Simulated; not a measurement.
# AlH₄ (doublet): correlated methods under varied settings at distance H2–H3 = 0.944 Å

Aim: run AlH₄ (doublet) at one geometry under a spread of methods and options, and see what each costs and gives.

Computed with an electronic-structure code, Gaussian basis. Level: the settings change from run to run.

27 further runs of the same task are left out: 8 for a known fault of the program, 4 for a mislabelled method, 10 that didn't finish, 5 set aside as unsound or not needed.

### Step 1. What is computed

The geometry derives from a PBE0/def2-TZVP stationary point (not a proven minimum). One bond is set to the value named and the two fragments are kept rigid.

5 atoms, charge 0, spin multiplicity 2.

Atoms are counted from 1 here; the program's logs count them from 0.

Bond lengths: Al1–H4 1.595 Å, Al1–H5 1.595 Å. Angles: H4–Al1–H5 120.0°.

As a file:

```xyz
5
AlH4
Al   -0.05410    0.00023   -0.13255
H     0.45449    0.00188    1.98599
H    -0.48873   -0.01131    1.94980
H     0.73907    1.38339   -0.18858
H     0.74338   -1.38005   -0.19907
```

### Step 2. CCSD(T)/def2-mTZVP

The input, in.yaml:

```yaml
crystal:
  periodic: [false, false, false]
  atoms:
    - {symbol: Al, position_ang: [-0.054100, 0.000227, -0.132547]}
    - {symbol: H, position_ang: [0.454489, 0.001882, 1.985993]}
    - {symbol: H, position_ang: [-0.488725, -0.011307, 1.949802]}
    - {symbol: H, position_ang: [0.739068, 1.383390, -0.188576]}
    - {symbol: H, position_ang: [0.743379, -1.380049, -0.199069]}
basis:
  gaussian: {orbitals: def2-mTZVP}
magnetization: {spin_polarized: true, initial_magnetization: 1}
hamiltonian: {xc: {name: PBE0}}
correlation: {method: ccsd_t, electrons: valence, diis_vectors: 2}
scf: {lower_state_search: off}
```

Started as:

```console
$ dft run in.yaml --threads 1 --pin off --events-out ev --progress --plain --max-ram 2393MiB
```

What it wrote:

```text
Functional definition: PBE0
  name "PBE0"
  cite "Adamo & Barone, J. Chem. Phys. 110, 6158 (1999) doi:10.1063/1.478522"
  cite "Perdew, Burke & Ernzerhof, Phys. Rev. Lett. 77, 3865 (1996) doi:10.1103/PhysRevLett.77.3865"
  parent pbe
  parameter a = 0.25
  parameter kappa = 0.804
  parameter beta = 0.06672455060314922
  exchange = (1 - a)*pbe_x(kappa = kappa, mu = beta*pi^2/3) + a*exact_x
  correlation = pbe_c(beta = beta)
these checks for a lower state are left out or cut short: stability, starts, cluster_reference, orbital_swaps, neighbouring_geometries, increment
340 factors; integrals over basis functions are off by at most 9.0e-4 eV
mean field evaluation 1: about -6655.2496 eV, gradient 6.9e0 eV
mean field evaluation 2: about -6655.3376 eV, gradient 6.9e0 eV
mean field evaluation 4: about -6655.7572 eV, gradient 5.5e-1 eV
mean field evaluation 8: about -6655.7599 eV, gradient 9.2e-3 eV
mean field evaluation 16: about -6655.7599 eV, gradient 4.9e-6 eV
mean field -6655.75993996 eV, -244.5946663576 hartree, gradient 4.8e-6 eV, S^2 0.751200; 0 other end points of the search recorded, 0 dependent functions left out
5 core orbitals not correlated: weight in the atoms' cores, before any rotation towards them, 1.000 or more for the frozen orbitals, at most 0.000 for the correlated occupied ones
reference -6642.86599908 eV, -244.1208227697 hartree; 4, 3 occupied and 25, 26 virtual orbitals, 340 factors
second order -1.76928927 eV of doubles, -0.11437126 eV of singles
cycle   1  -2.28026588 eV  change   -4.0e-1 eV  update   5.5e-2
cycle   2  -2.48730881 eV  change   -2.1e-1 eV  update   2.2e-2
cycle   3  -2.49426659 eV  change   -7.0e-3 eV  update   4.5e-3
cycle   4  -2.49521628 eV  change   -9.5e-4 eV  update   1.4e-3
cycle   5  -2.49505506 eV  change    1.6e-4 eV  update   5.4e-4
cycle   6  -2.49498192 eV  change    7.3e-5 eV  update   2.3e-4
cycle   7  -2.49488215 eV  change    1.0e-4 eV  update   9.6e-5
cycle   8  -2.49483109 eV  change    5.1e-5 eV  update   4.5e-5
cycle   9  -2.49480882 eV  change    2.2e-5 eV  update   2.0e-5
cycle  10  -2.49480350 eV  change    5.3e-6 eV  update   9.6e-6
cycle  11  -2.49480109 eV  change    2.4e-6 eV  update   5.0e-6
perturbative correction -0.03683266 eV, -0.0013535752 hartree
Total energy: -6645.39763282 eV, -244.2138585939 hartree
Checks for a lower state left out: stability, starts, cluster_reference, orbital_swaps, neighbouring_geometries, increment
```

It took 0.78 s on 1 thread of Arm Neoverse V1, shared host.

From the report: ⟨S²⟩ of the determinant 0.751 (pure doublet: 0.75); correlation -2.5316 eV; T1 0.020; largest double amplitude 0.05. The orbitals are Kohn-Sham ones, so correlation energy and T1 don't compare with those on Hartree-Fock orbitals.

### Step 3. CCSD/6-31G

Edit in.yaml of step 2 so:

```diff
@@ -9,6 +9,6 @@
 basis:
-  gaussian: {orbitals: def2-mTZVP}
+  gaussian: {orbitals: 6-31G, point_charges: [{charge: -0.50, position_ang: [3.993, 0.252, 0.544]}]}
 magnetization: {spin_polarized: true, initial_magnetization: 1}
-hamiltonian: {xc: {name: PBE0}}
-correlation: {method: ccsd_t, electrons: valence, diis_vectors: 2}
-scf: {lower_state_search: off}
+hamiltonian: {xc: {name: PBE}}
+correlation: {method: ccsd, electrons: outside_noble_gas}
+output: {forces: true}
```

The command is unchanged.

What it wrote:

```text
Functional definition: PBE
  name "PBE"
  cite "Perdew, Burke & Ernzerhof, Phys. Rev. Lett. 77, 3865 (1996) doi:10.1103/PhysRevLett.77.3865"
  parent pbe
  parameter kappa = 0.804
  parameter beta = 0.06672455060314922
  exchange = pbe_x(kappa = kappa, mu = beta*pi^2/3)
  correlation = pbe_c(beta = beta)
266 factors; integrals over basis functions are off by at most 8.4e-4 eV
mean field evaluation 1: about -6653.6023 eV, gradient 7.5e0 eV
mean field evaluation 2: about -6653.5940 eV, gradient 7.5e0 eV
mean field evaluation 4: about -6654.1178 eV, gradient 8.1e-1 eV
mean field evaluation 8: about -6654.1251 eV, gradient 8.4e-3 eV
mean field evaluation 16: about -6654.1251 eV, gradient 2.9e-6 eV
mean field -6654.12513466 eV, -244.5345883709 hartree, gradient 2.9e-6 eV, S^2 0.750771; 0 other end points of the search recorded, 0 dependent functions left out
5 core orbitals not correlated: weight in the atoms' cores, before any rotation towards them, 1.000 or more for the frozen orbitals, at most 0.000 for the correlated occupied ones
reference -6641.63302785 eV, -244.0755119130 hartree; 4, 3 occupied and 12, 13 virtual orbitals, 266 factors
second order -1.51311338 eV of doubles, -0.17201243 eV of singles
cycle   1  -2.08848365 eV  change   -4.1e-1 eV  update   5.6e-2
cycle   2  -2.29136074 eV  change   -2.0e-1 eV  update   2.3e-2
cycle   3  -2.30055508 eV  change   -9.2e-3 eV  update   4.9e-3
cycle   4  -2.30160565 eV  change   -1.1e-3 eV  update   1.5e-3
cycle   5  -2.30122481 eV  change    3.8e-4 eV  update   5.6e-4
cycle   6  -2.30109056 eV  change    1.3e-4 eV  update   2.0e-4
cycle   7  -2.30117055 eV  change   -8.0e-5 eV  update   5.8e-5
cycle   8  -2.30116021 eV  change    1.0e-5 eV  update   2.1e-5
cycle   9  -2.30115152 eV  change    8.7e-6 eV  update   8.7e-6
cycle  10  -2.30115478 eV  change   -3.3e-6 eV  update   3.5e-6
cycle  11  -2.30115531 eV  change   -5.3e-7 eV  update   1.4e-6
the calculation of the forces begins
Total energy: -6643.93418316 eV, -244.1600778109 hartree
Atom 0 at    -0.054100     0.000227    -0.132547 Å, force    -0.170940     0.019965    -0.445605 eV/Å
Atom 1 at     0.454489     0.001882     1.985993 Å, force    -3.188766    -0.043713     0.174984 eV/Å
Atom 2 at    -0.488725    -0.011307     1.949802 Å, force     3.286925     0.043904     0.284597 eV/Å
Atom 3 at     0.739068     1.383390    -0.188576 Å, force     0.029662     0.430217    -0.028070 eV/Å
Atom 4 at     0.743379    -1.380049    -0.199069 Å, force     0.050523    -0.445904    -0.024276 eV/Å
Dipole moment:     0.002704     0.009991     0.219057 e Å
```

It took 1.4 s on 1 thread of Arm Neoverse V1, shared host.

From the report: ⟨S²⟩ of the determinant 0.751 (pure doublet: 0.75); correlation -2.3012 eV; T1 0.030; largest double amplitude 0.07. The orbitals are Kohn-Sham ones, so correlation energy and T1 don't compare with those on Hartree-Fock orbitals.

### Step 4. CASSCF(7,5)/6-31G

The input, in.yaml:

```yaml
crystal:
  periodic: [false, false, false]
  atoms:
    - {symbol: Al, position_ang: [-0.054100, 0.000227, -0.132547]}
    - {symbol: H, position_ang: [0.454489, 0.001882, 1.985993]}
    - {symbol: H, position_ang: [-0.488725, -0.011307, 1.949802]}
    - {symbol: H, position_ang: [0.739068, 1.383390, -0.188576]}
    - {symbol: H, position_ang: [0.743379, -1.380049, -0.199069]}
basis:
  gaussian: {orbitals: 6-31G, fitting: {mean_field: def2-universal-jkfit}}
magnetization: {spin_polarized: false, initial_magnetization: 1}
correlation: {active_space: {window: {electrons: 7, orbitals: 5}, states: [{multiplicity: 2, weights: [1, 1, 1, 1]}], root: 3}}
accuracy: high
```

Launched as before.

What it wrote:

```text
Functional definition: HF
  name "HF"
  cite "Fock, Z. Phys. 61, 126 (1930) doi:10.1007/BF01340294"
  parent pbe
  exchange = exact_x
  correlation = 0
200 factors; integrals over basis functions are off by at most 9.8e-2 eV
mean field evaluation 1: about -6641.3574 eV, gradient 8.0e0 eV
mean field evaluation 2: about -6641.9089 eV, gradient 2.0e0 eV
mean field evaluation 4: about -6641.9686 eV, gradient 6.5e-2 eV
mean field -6641.96864491 eV, -244.0878456124 hartree, gradient 1.3e-8 eV, S^2 0.750000; 0 other end points of the search recorded, 0 dependent functions left out
reference -6641.96864491 eV, -244.0878456124 hartree; 9, 8 occupied and 12, 13 virtual orbitals, 200 factors
state -6641.94040463 eV, -244.0868078013 hartree
state -6638.62153618 eV, -243.9648416354 hartree
state -6636.58721370 eV, -243.8900816630 hartree
state -6634.85523479 eV, -243.8264326120 hartree
Total energy: -6634.85523479 eV, -243.8264326120 hartree
```

Run time: 0.24 s. Hardware: 1 thread of Arm Neoverse V1, shared host.

From the report: 50 determinants; active occupations (of the averaged states) 2.00, 1.98, 1.50, 1.00, 0.52.

### Step 5. MRCISD+Q(relaxed)(5,3)/6-31G

Edit in.yaml of step 4 so:

```diff
@@ -9,5 +9,4 @@
 basis:
-  gaussian: {orbitals: 6-31G, fitting: {mean_field: def2-universal-jkfit}}
+  gaussian: {orbitals: 6-31G}
 magnetization: {spin_polarized: false, initial_magnetization: 1}
-correlation: {active_space: {window: {electrons: 7, orbitals: 5}, states: [{multiplicity: 2, weights: [1, 1, 1, 1]}], root: 3}}
-accuracy: high
+correlation: {method: fic_mrcisd_q_relaxed, electrons: outside_noble_gas, active_space: {window: {electrons: 5, orbitals: 3}}}
```

The command is unchanged.

What it wrote:

```text
Functional definition: HF
  name "HF"
  cite "Fock, Z. Phys. 61, 126 (1930) doi:10.1007/BF01340294"
  parent pbe
  exchange = exact_x
  correlation = 0
266 factors; integrals over basis functions are off by at most 8.4e-4 eV
mean field evaluation 1: about -6641.3534 eV, gradient 8.0e0 eV
mean field evaluation 2: about -6641.3559 eV, gradient 8.0e0 eV
mean field evaluation 4: about -6641.9664 eV, gradient 3.1e-1 eV
mean field evaluation 8: about -6641.9682 eV, gradient 2.1e-4 eV
mean field -6641.96822714 eV, -244.0878302596 hartree, gradient 2.1e-6 eV, S^2 0.750000; 0 other end points of the search recorded, 0 dependent functions left out
reference -6641.96822714 eV, -244.0878302596 hartree; 9, 8 occupied and 12, 13 virtual orbitals, 266 factors
state -6641.96822714 eV, -244.0878302596 hartree
contracted CI cycle   1: correlation 0.00000000 eV, 0.0000000000 hartree, residual 9.11e0 eV
contracted CI cycle   2: correlation -1.89311520 eV, -0.0695707003 hartree, residual 1.76e0 eV
contracted CI cycle   3: correlation -1.97708334 eV, -0.0726564725 hartree, residual 4.48e-1 eV
contracted CI cycle   4: correlation -1.98287584 eV, -0.0728693430 hartree, residual 1.39e-1 eV
contracted CI cycle   5: correlation -1.98351292 eV, -0.0728927555 hartree, residual 4.09e-2 eV
contracted CI cycle   6: correlation -1.98357658 eV, -0.0728950947 hartree, residual 1.59e-2 eV
contracted CI cycle   7: correlation -1.98358515 eV, -0.0728954096 hartree, residual 5.59e-3 eV
contracted CI cycle   8: correlation -1.98358617 eV, -0.0728954471 hartree, residual 1.73e-3 eV
contracted CI cycle   9: correlation -1.98358626 eV, -0.0728954504 hartree, residual 5.20e-4 eV
state -6641.96822714 eV, -244.0878302596 hartree; corrected -6644.07166816 eV, -244.1651302915 hartree
WARN: 2 active orbitals are nearly empty or full. The corrections depend on them more than the energy does, and are more stable in an active space without them
Total energy: -6644.07166816 eV, -244.1651302915 hartree
```

Wall time 0.3 s (1 thread of Arm Neoverse V1, shared host).

From the report: 3 determinants; active occupations 2.00, 2.00, 1.00. The report marks this result as in doubt.

### Step 6. CCSD(T) on UHF/6-31G

Edit in.yaml of step 5 so:

```diff
@@ -10,3 +10,4 @@
   gaussian: {orbitals: 6-31G}
-magnetization: {spin_polarized: false, initial_magnetization: 1}
-correlation: {method: fic_mrcisd_q_relaxed, electrons: outside_noble_gas, active_space: {window: {electrons: 5, orbitals: 3}}}
+magnetization: {spin_polarized: true, initial_magnetization: 1}
+correlation: {method: ccsd_t, electrons: all, diis_vectors: 4}
+output: {forces: true}
```

Launched as before.

What it wrote:

```text
Functional definition: HF
  name "HF"
  cite "Fock, Z. Phys. 61, 126 (1930) doi:10.1007/BF01340294"
  parent pbe
  exchange = exact_x
  correlation = 0
266 factors; integrals over basis functions are off by at most 8.4e-4 eV
mean field evaluation 1: about -6641.3415 eV, gradient 6.2e0 eV
mean field evaluation 2: about -6641.3443 eV, gradient 6.2e0 eV
mean field evaluation 4: about -6641.9675 eV, gradient 6.3e-1 eV
mean field evaluation 8: about -6641.9821 eV, gradient 4.1e-3 eV
mean field evaluation 16: about -6641.9742 eV, gradient 2.6e-1 eV
mean field evaluation 32: about -6638.6748 eV, gradient 8.1e-4 eV
mean field -6641.98213098 eV, -244.0883412165 hartree, gradient 1.9e-6 eV, S^2 0.752764; 1 other end points of the search recorded, 0 dependent functions left out
determinant -6641.98213098 eV, -244.0883412165 hartree, with singles and doubles -6644.10856071 eV, -244.1664860676 hartree
determinant -6638.67480452 eV, -243.9667992109 hartree, with singles and doubles -6641.00361109 eV, -244.0523812736 hartree
reference -6641.98213098 eV, -244.0883412165 hartree; 9, 8 occupied and 12, 13 virtual orbitals, 266 factors
second order -1.48673130 eV of doubles, -0.00000000 eV of singles
cycle   1  -2.12640317 eV  change    2.7e-5 eV  update   2.3e-4
cycle   2  -2.12637860 eV  change    2.5e-5 eV  update   1.4e-4
cycle   3  -2.12637961 eV  change   -1.0e-6 eV  update   5.3e-5
cycle   4  -2.12638668 eV  change   -7.1e-6 eV  update   2.2e-5
cycle   5  -2.12639469 eV  change   -8.0e-6 eV  update   5.9e-6
cycle   6  -2.12639929 eV  change   -4.6e-6 eV  update   2.5e-6
cycle   7  -2.12639921 eV  change    7.6e-8 eV  update   1.1e-6
perturbative correction -0.02236956 eV, -0.0008220663 hartree
the calculation of the forces begins
Total energy: -6644.13089976 eV, -244.1673070124 hartree
Atom 0 at    -0.054100     0.000227    -0.132547 Å, force    -0.420960    -0.001141    -0.413305 eV/Å
Atom 1 at     0.454489     0.001882     1.985993 Å, force    -3.199172    -0.046576     0.162976 eV/Å
Atom 2 at    -0.488725    -0.011307     1.949802 Å, force     3.243704     0.046134     0.266757 eV/Å
Atom 3 at     0.739068     1.383390    -0.188576 Å, force     0.187466     0.407113    -0.006625 eV/Å
Atom 4 at     0.743379    -1.380049    -0.199069 Å, force     0.188962    -0.405530    -0.009803 eV/Å
Dipole moment:    -0.122636    -0.000570     0.204676 e Å
```

It took 0.96 s on 1 thread of Arm Neoverse V1, shared host.

From the report: ⟨S²⟩ of the determinant 0.753 (pure doublet: 0.75); correlation -2.1488 eV; T1 0.008; largest double amplitude 0.07.

### Step 7. CCSD on UHF/6-31G

Edit in.yaml of step 6 so:

```diff
@@ -11,3 +11,3 @@
 magnetization: {spin_polarized: true, initial_magnetization: 1}
-correlation: {method: ccsd_t, electrons: all, diis_vectors: 4}
-output: {forces: true}
+hamiltonian: {pseudopotentials: {relativity: none}}
+correlation: {method: ccsd, electrons: outside_noble_gas}
```

Launched as before.

What it wrote:

```text
Functional definition: HF
  name "HF"
  cite "Fock, Z. Phys. 61, 126 (1930) doi:10.1007/BF01340294"
  parent pbe
  exchange = exact_x
  correlation = 0
266 factors; integrals over basis functions are off by at most 8.4e-4 eV
mean field evaluation 1: about -6641.3415 eV, gradient 6.2e0 eV
mean field evaluation 2: about -6641.3443 eV, gradient 6.2e0 eV
mean field evaluation 4: about -6641.9675 eV, gradient 6.3e-1 eV
mean field evaluation 8: about -6641.9821 eV, gradient 4.1e-3 eV
mean field evaluation 16: about -6641.9742 eV, gradient 2.6e-1 eV
mean field evaluation 32: about -6638.6748 eV, gradient 8.1e-4 eV
mean field -6641.98213098 eV, -244.0883412165 hartree, gradient 1.9e-6 eV, S^2 0.752764; 1 other end points of the search recorded, 0 dependent functions left out
determinant -6641.98213098 eV, -244.0883412165 hartree, with singles and doubles -6644.02639292 eV, -244.1634664568 hartree
determinant -6638.67480452 eV, -243.9667992109 hartree, with singles and doubles -6640.92394477 eV, -244.0494535904 hartree
5 core orbitals not correlated: weight in the atoms' cores, before any rotation towards them, 1.000 or more for the frozen orbitals, at most 0.000 for the correlated occupied ones
reference -6641.98213098 eV, -244.0883412165 hartree; 4, 3 occupied and 12, 13 virtual orbitals, 266 factors
second order -1.40032845 eV of doubles, -0.00000000 eV of singles
cycle   1  -2.04424970 eV  change    1.2e-5 eV  update   2.3e-4
cycle   2  -2.04424343 eV  change    6.3e-6 eV  update   1.4e-4
cycle   3  -2.04424440 eV  change   -9.7e-7 eV  update   5.7e-5
cycle   4  -2.04424872 eV  change   -4.3e-6 eV  update   2.1e-5
cycle   5  -2.04425684 eV  change   -8.1e-6 eV  update   5.7e-6
cycle   6  -2.04426123 eV  change   -4.4e-6 eV  update   2.5e-6
Total energy: -6644.02639221 eV, -244.1634664310 hartree
```

It took 0.27 s on 1 thread of Arm Neoverse V1, shared host.

From the report: ⟨S²⟩ of the determinant 0.753 (pure doublet: 0.75); correlation -2.0443 eV; T1 0.012; largest double amplitude 0.07.

### Step 8. CCSDT(Q)/B on UHF/6-31G*

Edit in.yaml of step 7 so:

```diff
@@ -9,5 +9,5 @@
 basis:
-  gaussian: {orbitals: 6-31G}
+  gaussian: {orbitals: "6-31G*"}
 magnetization: {spin_polarized: true, initial_magnetization: 1}
-hamiltonian: {pseudopotentials: {relativity: none}}
-correlation: {method: ccsd, electrons: outside_noble_gas}
+correlation: {method: ccsdt_q_b, electrons: outside_noble_gas}
+scf: {omitted_lower_state_checks: [cluster_reference]}
```

Same command.

What it wrote:

```text
Functional definition: HF
  name "HF"
  cite "Fock, Z. Phys. 61, 126 (1930) doi:10.1007/BF01340294"
  parent pbe
  exchange = exact_x
  correlation = 0
these checks for a lower state are left out or cut short: cluster_reference
517 factors; integrals over basis functions are off by at most 2.1e-7 eV
mean field evaluation 1: about -6641.8463 eV, gradient 6.9e0 eV
mean field evaluation 2: about -6641.8638 eV, gradient 7.0e0 eV
mean field evaluation 4: about -6642.5855 eV, gradient 6.7e-1 eV
mean field evaluation 8: about -6642.6006 eV, gradient 4.1e-3 eV
mean field -6642.60059015 eV, -244.1110691715 hartree, gradient 1.8e-6 eV, S^2 0.753166; 0 other end points of the search recorded, 0 dependent functions left out
5 core orbitals not correlated: weight in the atoms' cores, before any rotation towards them, 1.000 or more for the frozen orbitals, at most 0.000 for the correlated occupied ones
reference -6642.60059015 eV, -244.1110691715 hartree; 4, 3 occupied and 18, 19 virtual orbitals, 517 factors
second order -1.70773602 eV of doubles, -0.00000000 eV of singles
cycle   1  -2.15427023 eV  change   -4.5e-1 eV  update   6.1e-2
cycle   2  -2.42411448 eV  change   -2.7e-1 eV  update   2.8e-2
cycle   3  -2.43989149 eV  change   -1.6e-2 eV  update   8.0e-3
cycle   4  -2.44317355 eV  change   -3.3e-3 eV  update   3.2e-3
cycle   5  -2.44301439 eV  change    1.6e-4 eV  update   1.3e-3
cycle   6  -2.44287874 eV  change    1.4e-4 eV  update   4.6e-4
cycle   7  -2.44306584 eV  change   -1.9e-4 eV  update   1.9e-4
cycle   8  -2.44311184 eV  change   -4.6e-5 eV  update   6.5e-5
cycle   9  -2.44306911 eV  change    4.3e-5 eV  update   2.6e-5
cycle  10  -2.44307169 eV  change   -2.6e-6 eV  update   1.1e-5
cycle  11  -2.44307321 eV  change   -1.5e-6 eV  update   4.8e-6
cycle  12  -2.44307511 eV  change   -1.9e-6 eV  update   2.1e-6
cycle  13  -2.44307435 eV  change    7.6e-7 eV  update   1.1e-6
cycle  14  -2.44307301 eV  change    1.3e-6 eV  update   5.0e-7
cycle  15  -2.44307302 eV  change   -1.2e-8 eV  update   1.8e-7
perturbative correction -0.00050054 eV, -0.0000183946 hartree
Total energy: -6645.04416371 eV, -244.2008688437 hartree
Checks for a lower state left out: cluster_reference
```

It took 2.2 s on 1 thread of Arm Neoverse V1, shared host.

From the report: ⟨S²⟩ of the determinant 0.753 (pure doublet: 0.75); correlation -2.4436 eV; T1 0.016; largest double amplitude 0.07.

[end of part 1 of 2]
